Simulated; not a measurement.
# CH₄O (triplet): correlated methods under varied settings at distance O1–H3 along a hydrogen transfer = 1.287 Å

Aim: run CH₄O (triplet) at one geometry under a spread of methods and options, and see what each costs and gives.

The runs use an electronic-structure code, Gaussian basis; the settings change from run to run.

5 further runs of the same task are left out: 5 that didn't finish.

## (1) What is computed

The geometry derives from fragments relaxed apart (PBE0/def2-TZVP) and kept rigid, so it is no stationary point. A hydrogen atom is moved between rigid fragments.

6 atoms, charge 0, spin multiplicity 3.

Atoms are counted from 1 here; the program's logs count them from 0.

Bond lengths: O1–H2 0.960 Å, H3–C4 1.336 Å, C4–H5 1.079 Å, C4–H6 1.079 Å. Angles: H3–C4–H5 112.6°, H3–C4–H6 112.6°, H5–C4–H6 134.8°.

## (2) NEVPT2(2,4)/6-31G

Contents of in.yaml:

```yaml
crystal:
  periodic: [false, false, false]
  atoms:
    - {symbol: O, position_ang: [-1.206958, -0.029147, 0.000000]}
    - {symbol: H, position_ang: [-1.456267, 0.897428, 0.000000]}
    - {symbol: H, position_ang: [0.080042, -0.029147, 0.000000]}
    - {symbol: C, position_ang: [1.416042, -0.029147, 0.000000]}
    - {symbol: H, position_ang: [1.830511, -0.029147, 0.996161]}
    - {symbol: H, position_ang: [1.830510, -0.029147, -0.996161]}
basis:
  gaussian: {orbitals: 6-31G}
magnetization: {spin_polarized: false, initial_magnetization: 2}
correlation: {method: sc_nevpt2, electrons: outside_noble_gas, active_space: {window: {electrons: 2, orbitals: 4}}}
```

On the command line:

```sh
$ dft run in.yaml --threads 1 --pin off --events-out ev --progress --plain --max-ram 2393MiB
```

What it wrote:

```text
Functional definition: HF
  name "HF"
  cite "Fock, Z. Phys. 61, 126 (1930) doi:10.1007/BF01340294"
  parent pbe
  exchange = exact_x
  correlation = 0
330 factors; integrals over basis functions are off by at most 3.2e-4 eV
mean field evaluation 1: about -3122.4602 eV, gradient 2.9e1 eV
mean field evaluation 2: about -3122.4596 eV, gradient 2.9e1 eV
mean field evaluation 4: about -3124.8445 eV, gradient 2.2e0 eV
mean field evaluation 8: about -3124.9867 eV, gradient 5.6e-1 eV
mean field evaluation 16: about -3124.9992 eV, gradient 2.5e-6 eV
mean field evaluation 32: about -3124.2719 eV, gradient 1.9e-3 eV
mean field evaluation 64: about -3124.2719 eV, gradient 1.0e-3 eV
mean field -3124.99920842 eV, -114.8416027088 hartree, gradient 2.5e-6 eV, S^2 2.000000; 7 other end points of the search recorded, 0 dependent functions left out
reference -3124.99920842 eV, -114.8416027088 hartree; 10, 8 occupied and 16, 18 virtual orbitals, 330 factors
state -3125.04320820 eV, -114.8432196711 hartree
state -3125.04320820 eV, -114.8432196711 hartree; corrected -3130.51331521 eV, -115.0442423959 hartree
Total energy: -3130.51331521 eV, -115.0442423959 hartree
```

It took 1.1 s on 1 thread of Intel Xeon Platinum 8175M at 2.50GHz, shared host.

From the report: 16 determinants; active occupations 1.00, 1.00, 0.00, 0.00.

## (3) CASSCF(6,4)/STO-3G

in.yaml: that of step 2 with these lines changed.

```diff
@@ -10,4 +10,5 @@
 basis:
-  gaussian: {orbitals: 6-31G}
+  gaussian: {orbitals: STO-3G, fitting: {mean_field: def2-universal-jkfit}}
 magnetization: {spin_polarized: false, initial_magnetization: 2}
-correlation: {method: sc_nevpt2, electrons: outside_noble_gas, active_space: {window: {electrons: 2, orbitals: 4}}}
+correlation: {active_space: {window: {electrons: 6, orbitals: 4}}}
+accuracy: high
```

Same command.

What it wrote:

```text
Functional definition: HF
  name "HF"
  cite "Fock, Z. Phys. 61, 126 (1930) doi:10.1007/BF01340294"
  parent pbe
  exchange = exact_x
  correlation = 0
224 factors; integrals over basis functions are off by at most 5.1e-3 eV
mean field evaluation 1: about -3082.1825 eV, gradient 2.0e1 eV
mean field evaluation 2: about -3084.0540 eV, gradient 1.1e1 eV
mean field evaluation 4: about -3084.7394 eV, gradient 1.8e0 eV
mean field evaluation 8: about -3084.8456 eV, gradient 2.0e-7 eV
mean field evaluation 16: about -3084.6130 eV, gradient 9.0e-1 eV
mean field -3084.84555443 eV, -113.3659831420 hartree, gradient 1.8e-8 eV, S^2 2.000000; 6 other end points of the search recorded, 0 dependent functions left out
reference -3084.84555443 eV, -113.3659831420 hartree; 10, 8 occupied and 4, 6 virtual orbitals, 224 factors
state -3084.84601461 eV, -113.3660000531 hartree
Total energy: -3084.84601461 eV, -113.3660000531 hartree
```

Wall time 0.42 s (1 thread of Intel Xeon Platinum 8175M at 2.50GHz, shared host).

From the report: 16 determinants; active occupations 2.00, 2.00, 1.00, 1.00.

## (4) HF/6-31G

in.yaml: that of step 3 with these lines changed.

```diff
@@ -10,5 +10,6 @@
 basis:
-  gaussian: {orbitals: STO-3G, fitting: {mean_field: def2-universal-jkfit}}
-magnetization: {spin_polarized: false, initial_magnetization: 2}
-correlation: {active_space: {window: {electrons: 6, orbitals: 4}}}
-accuracy: high
+  gaussian: {orbitals: 6-31G}
+magnetization: {spin_polarized: true, initial_magnetization: 2}
+hamiltonian: {xc: hf}
+scf: {lower_state_search: off}
+output: {forces: true, orbitals: {seedname: orbitals}}
```

Launched as before.

What it wrote:

```text
Functional definition: HF
  name "HF"
  cite "Fock, Z. Phys. 61, 126 (1930) doi:10.1007/BF01340294"
  parent pbe
  exchange = exact_x
  correlation = 0
these checks for a lower state are left out or cut short: stability, starts, cluster_reference, orbital_swaps, neighbouring_geometries, increment
330 factors; integrals over basis functions are off by at most 3.2e-4 eV
mean field evaluation 1: about -3122.8867 eV, gradient 2.1e1 eV
mean field evaluation 2: about -3122.8873 eV, gradient 2.1e1 eV
mean field evaluation 4: about -3125.3139 eV, gradient 3.0e0 eV
mean field evaluation 8: about -3125.5358 eV, gradient 1.6e-1 eV
mean field -3125.53618893 eV, -114.8613363785 hartree, gradient 9.5e-6 eV, S^2 2.074217; 0 other end points of the search recorded, 0 dependent functions left out
the calculation of the forces begins
reference -3125.53618893 eV, -114.8613363785 hartree; 10, 8 occupied and 16, 18 virtual orbitals, 330 factors
Total energy: -3125.53618893 eV, -114.8613363785 hartree
Atom 0 at    -1.206958    -0.029147     0.000000 Å, force    -0.247621    -0.299715    -0.000000 eV/Å
Atom 1 at    -1.456267     0.897428     0.000000 Å, force     0.107322     0.272508    -0.000000 eV/Å
Atom 2 at     0.080042    -0.029147     0.000000 Å, force     1.678836    -0.092669     0.000000 eV/Å
Atom 3 at     1.416042    -0.029147     0.000000 Å, force    -2.188992     0.186924    -0.000000 eV/Å
Atom 4 at     1.830511    -0.029147     0.996161 Å, force     0.325227    -0.033524    -0.556829 eV/Å
Atom 5 at     1.830510    -0.029147    -0.996161 Å, force     0.325227    -0.033524     0.556829 eV/Å
Dipole moment:     0.171965     0.413550    -0.000000 e Å
Checks for a lower state left out: stability, starts, cluster_reference, orbital_swaps, neighbouring_geometries, increment
```

Run time: 0.27 s. Hardware: 1 thread of Intel Xeon Platinum 8175M at 2.50GHz, shared host.

From the report: ⟨S²⟩ of the determinant 2.074 (pure triplet: 2.00).

## (5) The runs in one table

```tsv
level	correlated	functions	energy (eV)	time
NEVPT2(2,4)/6-31G	outside noble gas	26	-3130.5133	1.1 s
CASSCF(6,4)/STO-3G		14	-3084.8460	0.42 s
HF/6-31G		26	-3125.5362	0.27 s
```

## (6) Outcome

| quantity | value |
| --- | --- |
| runs | 3 |
| quickest | HF/6-31G, 0.27 s |
| slowest | NEVPT2(2,4)/6-31G, 1.1 s |

**Reading.** Total energies in different bases, with other cores or another treatment of relativity can't be set against each other. NEVPT2(2,4)/6-31G took 4 times as long as HF/6-31G; the jobs differ in more than the method.
